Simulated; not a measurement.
Al (fcc (Cu type)): measured values beside static-lattice DFT from the program (plane waves, PAW), each functional on its own relaxed cell.

Basis and source of the measured values:
- a, V: static lattice; 0 K; static lattice: zero-point anharmonic expansion removed; as given in Daniel Mejia-Rodriguez, S. B. Trickey, Physical review. B. (2018), arXiv:1807.09216
- B₀: static lattice; 0 K; corrected for temperature and zero-point phonon effects; as given in H. Levämäki, M. P. J. Punkkinen, K. Kokko et al., Physical Review B (2014), arXiv:1402.3671
- C11, C12, C44: 0 K or low temperature; 0 K; low-temperature values given for 0 K; zero-point effects included; as given in Changle Li, Song Lu, Levente Vitos, Scripta Materialia (2021), arXiv:2102.01972

```
quantity     measured    LDA    PBE  PBEsol  r²SCAN
-----------  --------  -----  -----  ------  ------
a (Å)               ?  3.983  4.040   4.014   3.991
V (Å³/atom)         ?  15.80  16.48   16.17   15.89
B₀ (GPa)            ?   83.0   77.8    82.5    91.9
C11 (GPa)           ?    122      –     119     142
C12 (GPa)           ?   65.1      –    64.1    68.4
C44 (GPa)           ?   36.1      –    36.7    45.8
```

Fill in the missing entries.


- a (Å), measured: 4.018
- V (Å³/atom), measured: 16.22
- B₀ (GPa), measured: 80.8
- C11 (GPa), measured: 114
- C12 (GPa), measured: 61.9
- C44 (GPa), measured: 31.6

Errors where the measurement is reduced to the static lattice: a: LDA -0.9 %, PBE 0.5 %, PBEsol -0.1 %, r²SCAN -0.7 %; V: LDA -2.6 %, PBE 1.6 %, PBEsol -0.3 %, r²SCAN -2.0 %; B₀: LDA 2.8 %, PBE -3.7 %, PBEsol 2.1 %, r²SCAN 13.8 %.

Where the basis is not the static lattice, differences also hold thermal and zero-point effects, which the calculations leave out.

All cells were relaxed under the symmetry of their starts (and spin orders); stability against distortions was not tested throughout.

Potentials: the earlier of the program's two PAW sets. The files were generated under PBE; for other functionals the program regenerates the frozen cores, and for LDA and PBEsol the local potential too.

The program is a plane-wave DFT code.
